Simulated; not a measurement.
# BSiF+ (quartet): correlated methods under varied settings, part 2 of 2

Gaussian basis; the settings change from run to run.

## Step 9: NEVPT2(3,6)/6-31G

in.yaml

```yaml
crystal:
  periodic: [false, false, false]
  atoms:
    - {symbol: F, position_ang: [0.000000, 0.000000, 1.485424]}
    - {symbol: B, position_ang: [0.000000, 0.000000, 0.205103]}
    - {symbol: Si, position_ang: [0.000000, 0.000000, -1.690526]}
basis:
  gaussian: {orbitals: 6-31G}
total_charge: 1
magnetization: {spin_polarized: false, initial_magnetization: 3}
correlation: {method: sc_nevpt2, electrons: valence, active_space: {window: {electrons: 3, orbitals: 6}, states: [{multiplicity: 4, weights: [0.5, 1, 1]}]}}
scf: {lower_state_search: light}
output: {forces: true}
```

The run is started by

```console
> dft run in.yaml --threads 1 --pin off --events-out ev --progress --plain --max-ram 2393MiB
```

Output:

```text
Functional definition: HF
  name "HF"
  cite "Fock, Z. Phys. 61, 126 (1930) doi:10.1007/BF01340294"
  parent pbe
  exchange = exact_x
  correlation = 0
593 factors; integrals over basis functions are off by at most 1.1e-7 eV
mean field evaluation 1: about -11220.6518 eV, gradient 5.2e1 eV
mean field evaluation 2: about -11220.8264 eV, gradient 5.2e1 eV
mean field evaluation 4: about -11227.7653 eV, gradient 4.2e0 eV
mean field evaluation 8: about -11228.0864 eV, gradient 1.1e0 eV
mean field evaluation 16: about -11228.1098 eV, gradient 2.2e-5 eV
mean field evaluation 32: about -11228.1087 eV, gradient 1.6e-1 eV
mean field -11228.10978402 eV, -412.6254238766 hartree, gradient 9.3e-7 eV, S^2 3.750000; 2 other end points of the search recorded, 0 dependent functions left out
reference -11228.10978402 eV, -412.6254238766 hartree; 15, 12 occupied and 16, 19 virtual orbitals, 593 factors
state -11228.11944675 eV, -412.6257789753 hartree
state -11224.07316955 eV, -412.4770810307 hartree
state -11224.07316955 eV, -412.4770810307 hartree
state -11228.11944675 eV, -412.6257789753 hartree; corrected -11233.18845685 eV, -412.8120616605 hartree
state -11224.07316955 eV, -412.4770810307 hartree; corrected -11228.83260967 eV, -412.6519872294 hartree
state -11224.07316955 eV, -412.4770810307 hartree; corrected -11228.83260967 eV, -412.6519872294 hartree
the calculation of the forces begins
Total energy: -11229.70377911 eV, -412.6840021157 hartree
Atom 0 at     0.000000     0.000000     1.485424 Å, force     0.000000    -0.000000     2.994879 eV/Å
Atom 1 at     0.000000     0.000000     0.205103 Å, force    -0.000000     0.000000    -0.008749 eV/Å
Atom 2 at     0.000000     0.000000    -1.690526 Å, force     0.000000    -0.000000    -2.986130 eV/Å
Dipole moment:     0.000000    -0.000000    -1.229261 e Å
```

Wall time 2.6 s (1 thread of Arm Neoverse N1, shared host).

From the report: 8 determinants; active occupations (of the averaged states) 1.00, 0.60, 0.60, 0.40, 0.40, 0.00.

## Step 10: BCCD on UHF/cc-pVDZ

in.yaml

```yaml
crystal:
  periodic: [false, false, false]
  atoms:
    - {symbol: F, position_ang: [0.000000, 0.000000, 1.485424]}
    - {symbol: B, position_ang: [0.000000, 0.000000, 0.205103]}
    - {symbol: Si, position_ang: [0.000000, 0.000000, -1.690526]}
basis:
  gaussian: {orbitals: cc-pVDZ}
total_charge: 1
magnetization: {spin_polarized: true, initial_magnetization: 3}
correlation: {method: bccd, electrons: outside_noble_gas}
scf: {omitted_lower_state_checks: [cluster_reference]}
```

The command is unchanged.

Output:

```text
Functional definition: HF
  name "HF"
  cite "Fock, Z. Phys. 61, 126 (1930) doi:10.1007/BF01340294"
  parent pbe
  exchange = exact_x
  correlation = 0
these checks for a lower state are left out or cut short: cluster_reference
445 factors; integrals over basis functions are off by at most 1.1e-3 eV
mean field evaluation 1: about -11222.5066 eV, gradient 3.9e1 eV
mean field evaluation 2: about -11222.6542 eV, gradient 3.8e1 eV
mean field evaluation 4: about -11229.9289 eV, gradient 3.8e0 eV
mean field evaluation 8: about -11230.2518 eV, gradient 7.5e-1 eV
mean field evaluation 16: about -11230.2807 eV, gradient 4.4e-6 eV
mean field evaluation 32: about -11230.1684 eV, gradient 1.4e0 eV
mean field -11230.28065034 eV, -412.7052017425 hartree, gradient 4.4e-6 eV, S^2 3.752114; 2 other end points of the search recorded, 0 dependent functions left out
7 core orbitals not correlated: weight in the atoms' cores, before any rotation towards them, 1.000 or more for the frozen orbitals, at most 0.000 for the correlated occupied ones
reference -11230.28065034 eV, -412.7052017425 hartree; 8, 5 occupied and 31, 34 virtual orbitals, 445 factors
second order -7.81119656 eV of doubles, -0.00000000 eV of singles
cycle   1  -7.93466188 eV  change   -1.2e-1 eV  update   9.7e-2
cycle   2  -8.20446062 eV  change   -2.7e-1 eV  update   4.4e-2
cycle   3  -8.30775605 eV  change   -1.0e-1 eV  update   2.9e-2
cycle   4  -8.29657648 eV  change    1.1e-2 eV  update   1.5e-2
cycle   5  -8.29368916 eV  change    2.9e-3 eV  update   7.7e-3
cycle   6  -8.29594645 eV  change   -2.3e-3 eV  update   2.7e-3
cycle   7  -8.29579358 eV  change    1.5e-4 eV  update   9.0e-4
cycle   8  -8.29608689 eV  change   -2.9e-4 eV  update   3.5e-4
cycle   9  -8.29627445 eV  change   -1.9e-4 eV  update   1.2e-4
cycle  10  -8.29621120 eV  change    6.3e-5 eV  update   4.7e-5
cycle  11  -8.29620673 eV  change    4.5e-6 eV  update   2.0e-5
cycle  12  -8.29621566 eV  change   -8.9e-6 eV  update   7.3e-6
Total energy: -11238.57686601 eV, -413.0100820448 hartree
Checks for a lower state left out: cluster_reference
```

Run time: 2.4 s. Hardware: 1 thread of Arm Neoverse N1, shared host.

From the report: ⟨S²⟩ of the determinant 3.752 (pure quartet: 3.75); correlation -8.2962 eV; largest double amplitude 0.08.

## Step 11: The runs in one table

Where basis and cores are those of an earlier UCCSDT(Q)/cc-pVDZ run (-11238.9364 eV), and the records show the same count of frozen orbitals and kind of state, the miss against it is given; a blank cell means that this couldn't be shown.

| level | correlated | functions | energy (eV) | from UCCSDT(Q) (meV) | time |
| --- | --- | --- | --- | --- | --- |
| HF (ROHF)/STO-3G |  | 19 | -11095.0889 |  | 0.39 s |
| BCCD on ROHF/6-31G (beside a point charge) | outside noble gas | 31 | -11230.1732 |  | 0.82 s |
| MP2 on ROHF/cc-pVDZ (beside a point charge) | outside noble gas | 46 | -11234.8406 |  | 0.54 s |
| NEVPT2(9,6)/6-31G (mean of several states) | outside noble gas | 31 | -11230.4436 |  | 2.3 s |
| CCSD/cc-pVDZ (on r2SCAN orbitals) | outside noble gas | 46 | -11238.5126 | 423.7 | 14 s |
| CCSD/def2-SVP (on PBE0 orbitals) | outside noble gas | 46 | -11233.0085 |  | 19 s |
| CCSD(T) on UHF/cc-pVDZ | outside noble gas | 46 | -11238.8761 | 60.2 | 9 s |
| NEVPT2(3,6)/6-31G (mean of several states) | valence | 31 | -11229.7038 |  | 2.6 s |
| BCCD on UHF/cc-pVDZ | outside noble gas | 46 | -11238.5769 | 359.5 | 2.4 s |

## Step 12: Results

This closing draws on all 2 parts.

| quantity | value |
| --- | --- |
| runs | 9 |
| quickest | HF (ROHF)/STO-3G, 0.39 s |
| slowest | CCSD/def2-SVP (on PBE0 orbitals), 19 s |

In words: Total energies in different bases, with other cores or another treatment of relativity can't be set against each other. CCSD/def2-SVP (on PBE0 orbitals) took 49 times as long as HF (ROHF)/STO-3G; the jobs differ in more than the method. Among the correlated runs with a miss given, it spans +60 to +424 meV. Cores frozen from Kohn-Sham orbitals shift the total energy.
